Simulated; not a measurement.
**Ladder of methods for the bulk modulus of zinc-blende CuI**

Reference value: 36.6 GPa (measured, temperature not stated, not corrected to a static lattice; as tabulated in Gopakumar et al. (2017), arXiv:1612.07068).

Task: Put these levels in order of the bulk modulus that they give for zinc-blende CuI, smallest first: LDA, PBE0, PBEsol, r²SCAN.

Result: PBE0 (37.4 GPa), r²SCAN (43.8 GPa), PBEsol (49.4 GPa), LDA (56.8 GPa)

Unless a cell is named, each level is at its own relaxed cell (LDA 25.18, PBEsol 26.19, r²SCAN 27.31, PBE0 28.21 Å³/atom).

Differences against the reference: LDA +55 %, PBEsol +35 %, r²SCAN +19.7 %, PBE0 +2.2 %.

The measured value isn't corrected to a static lattice, so vibrations enter the comparison. A static lattice is as a rule stiffer than a warm one, by over a tenth in soft solids.  Each level is taken at its own relaxed cell. Cutoffs and k meshes differ between the levels. The program's density-functional and Hartree–Fock values are scalar-relativistic unless marked +SOC, with PAW data made under PBE.

Differences are worked out from the printed values.
